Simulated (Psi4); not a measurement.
# C2H3N (acetonitrile): B3LYP/6-31G(d) (Cartesian functions)

Aim: the vertical ionisation energy of C2H3N (acetonitrile) at B3LYP/6-31G* (Cartesian functions), from 2 runs. 

Program for the calculation: Psi4 1.11.

**What was measured.**

From NIST CCCBDB, for the gas: dipole moment 3.92 D.

The results are compared with them further down.

## (1) The system as given

C2H3N has 6 atoms, charge 0, and is taken as a singlet. As SMILES, `CC#N`. Geometry: relaxed at PBE0-D4/def2-TZVP.

Bond lengths: C1–C2 1.449 Å, C2–N3 1.149 Å, C1–H4 1.091 Å, C1–H5 1.091 Å, C1–H6 1.091 Å. Angles: C1–C2–N3 180.0°, C2–C1–H4 110.1°, C2–C1–H5 110.1°, C2–C1–H6 110.1°, H4–C1–H5 108.8°, H4–C1–H6 108.8°, H5–C1–H6 108.8°.

## (2) A single-point energy at B3LYP/6-31G(d) (Cartesian functions)

c2h3n.xyz

```xyz
6
C2H3N
C     -0.280940     0.335300    -0.214270
C      0.554920    -0.662210     0.423280
N      1.217610    -1.453160     0.928690
H      0.116120     0.582760    -1.199830
H     -1.297020    -0.044950    -0.329220
H     -0.310690     1.242250     0.391350
```

run.py

```python
import psi4

psi4.set_memory('1600 MB')
psi4.set_num_threads(1)
psi4.set_output_file('psi4.out', False)

with open('c2h3n.xyz') as f:
    atoms = ''.join(f.readlines()[2:])
mol = psi4.geometry('0 1\n' + atoms + 'symmetry c1')

options = {'basis': '6-31G*', 'puream': False, 'e_convergence': 1e-09, 'd_convergence': 1e-08, 'scf_type': 'pk', 'dft_radial_points': 99, 'dft_spherical_points': 590}
psi4.set_options(options)

E, wfn = psi4.energy('b3lyp', molecule=mol, return_wfn=True)
psi4.oeprop(wfn, 'WIBERG_LOWDIN_INDICES', 'QUADRUPOLE', 'DIPOLE')
print(f'b3lyp energy: {E:.10f} Eh')
```

The run is started by

```bash
$ python run.py
```

psi4.out, cut to the lines that bear on the results:

```text
[...]
  Running in c1 symmetry.
[...]
  Nuclear repulsion =   58.755196754850189
[...]
  Multiplicity = 1
[...]
  Nalpha       = 11
  Nbeta        = 11
[...]
    Number of basis functions: 51
[...]
   @RKS iter   1:  -132.54312962194669   -3.93387e-01   1.28827e-02 DIIS/ADIIS
[...]
   @RKS iter  10:  -132.75449380676264   -4.00746e-12   7.35559e-09 DIIS
[...]
    Orbital Energies [Eh]
    ---------------------
    Doubly Occupied:
       1A    -14.329769     2A    -10.238013     3A    -10.227982
       4A     -0.906558     5A     -0.779431     6A     -0.516769
       7A     -0.466746     8A     -0.466745     9A     -0.357136
      10A     -0.328028    11A     -0.328027
[...]
  @RKS Final Energy:  -132.75449380676264
   => Energetics <=
    Nuclear Repulsion Energy =             58.7551967548501892
    One-Electron Energy =                -294.1825397478262971
    Two-Electron Energy =                 117.8895936489441567
    DFT Exchange-Correlation Energy =     -15.2167444627306878
    Empirical Dispersion Energy =           0.0000000000000000
    VV10 Nonlocal Energy =                  0.0000000000000000
    Total Energy =                       -132.7544938067626390
[...]
 Multipole Moments:
 ------------------------------------------------------------------------------------
     Multipole            Electronic (a.u.)      Nuclear  (a.u.)        Total (a.u.)
 ------------------------------------------------------------------------------------
 L = 1.  Multiply by 2.5417464519 to convert [e a0] to [Debye]
 Dipole X            :          1.8311958           -2.6916652           -0.8604693
 Dipole Y            :         -2.1853146            3.2122445            1.0269299
 Dipole Z            :          1.3967518           -2.0530444           -0.6562925
 Magnitude           :                                                    1.4918822
 L = 2.  Multiply by 1.3450342976 to convert [e a0^2] to [Debye ang]
 Quadrupole XX       :        -53.2226905           39.8621544          -13.3605361
 Quadrupole XY       :         41.5641371          -40.8633563            0.7007807
[...]
```

Standard output:

```text
b3lyp energy: -132.7544938068 Eh
```

Run time: 11 s. Hardware: 1 thread of AMD EPYC 7R43 (Zen 3), shared host; peak memory 0.69 GiB.

## (3) The doublet cation: energy and forces at UB3LYP/6-31G(d) (Cartesian functions)

c2h3n.inp

```
memory 1.6 GB

molecule mol {
  1 2
  C     -0.280940     0.335300    -0.214270
  C      0.554920    -0.662210     0.423280
  N      1.217610    -1.453160     0.928690
  H      0.116120     0.582760    -1.199830
  H     -1.297020    -0.044950    -0.329220
  H     -0.310690     1.242250     0.391350
  symmetry c1
  no_reorient
  no_com
}

set basis 6-31G*
set reference uks
set puream false
set e_convergence 1e-09
set d_convergence 1e-08
set scf_type pk
set dft_radial_points 99
set dft_spherical_points 590
set maxiter 100

E, wfn = gradient('b3lyp', return_wfn=True)
oeprop(wfn, 'LOWDIN_CHARGES', 'QUADRUPOLE', 'MAYER_INDICES', title='B3LYP')
print_variables()
```

The run is started by

```bash
$ psi4 c2h3n.inp c2h3n.out -n 1
```

c2h3n.out, cut to the lines that bear on the results:

```text
[...]
  Running in c1 symmetry.
[...]
  Nuclear repulsion =   58.755196754850189
[...]
  Multiplicity = 2
[...]
  Nalpha       = 11
  Nbeta        = 10
[...]
    Number of basis functions: 51
[...]
   @UKS iter   1:  -132.22425593050707   -7.45135e-02   8.31047e-03 DIIS/ADIIS
[...]
   @UKS iter  36:  -132.30870427752103    1.70530e-12   6.16512e-09 DIIS
[...]
   @S^2 Observed:                7.526098948E-01
[...]
  @UKS Final Energy:  -132.30870427752103
   => Energetics <=
    Nuclear Repulsion Energy =             58.7551967548501892
    One-Electron Energy =                -287.0882700023335588
    Two-Electron Energy =                 110.9497173193985446
    DFT Exchange-Correlation Energy =     -14.9253483494362182
    Empirical Dispersion Energy =           0.0000000000000000
    VV10 Nonlocal Energy =                  0.0000000000000000
    Total Energy =                       -132.3087042775210307
[...]
  -Total Gradient:
     Atom            X                  Y                   Z
    ------   -----------------  -----------------  -----------------
       1       -0.024113082030     0.005705406593    -0.035053381205
       2        0.097626316396    -0.114320178870     0.076044900570
       3       -0.083439436498     0.099719411840    -0.063541435822
       4       -0.001349819703     0.002973598409     0.017337396094
       5        0.012227600723     0.009007930684     0.008972043144
       6       -0.000951295225    -0.003086666737    -0.003759179015
[...]
 Multipole Moments:
 ------------------------------------------------------------------------------------
     Multipole            Electronic (a.u.)      Nuclear  (a.u.)        Total (a.u.)
 ------------------------------------------------------------------------------------
 L = 1.  Multiply by 2.5417464519 to convert [e a0] to [Debye]
 Dipole X            :        -16.3303486           16.3944324            0.0640838
 Dipole Y            :         19.4388825          -19.5653172           -0.1264347
 Dipole Z            :        -12.4918768           12.5046768            0.0128000
 Magnitude           :                                                    0.1423246
 L = 2.  Multiply by 1.3450342976 to convert [e a0^2] to [Debye ang]
 Quadrupole XX       :        -61.2724338           51.7499886           -9.5224452
 Quadrupole XY       :         54.5063052          -55.0504465           -0.5441413
[...]
```

Run time: 50 s. Hardware: 1 thread of AMD EPYC 7R43 (Zen 3), shared host; peak memory 0.7 GiB.

## (4) Outcome

At B3LYP/6-31G* (Cartesian functions):

| quantity | value |
| --- | --- |
| singlet C2H3N: total energy | -132.75449 Eh |
| singlet C2H3N: dipole moment | 3.79 D |
| singlet C2H3N: HOMO energy | -8.93 eV |
| singlet C2H3N: LUMO energy | 1.11 eV |
| singlet C2H3N: HOMO–LUMO gap | 10.03 eV |
| doublet cation: total energy | -132.30870 Eh |
| doublet cation: HOMO energy (highest over α and β) | -17.65 eV |
| doublet cation: LUMO energy (lowest over α and β) | -15.28 eV |
| doublet cation: ⟨S²⟩ | 0.753 |
| doublet cation: largest force on an atom | 8.663 eV/Å |
| vertical ionisation energy (to the doublet cation) | 12.131 eV |

What this shows: The vertical ionisation energy comes to 12.13 eV (1170 kJ/mol). −ε(HOMO) before ionisation, 8.93 eV, is 3.20 eV below this ionisation energy. At B3LYP/6-31G*: Experiment gives 3.92 D for the dipole moment (NIST CCCBDB), so the computed value is 0.13 D (3 %) too low.
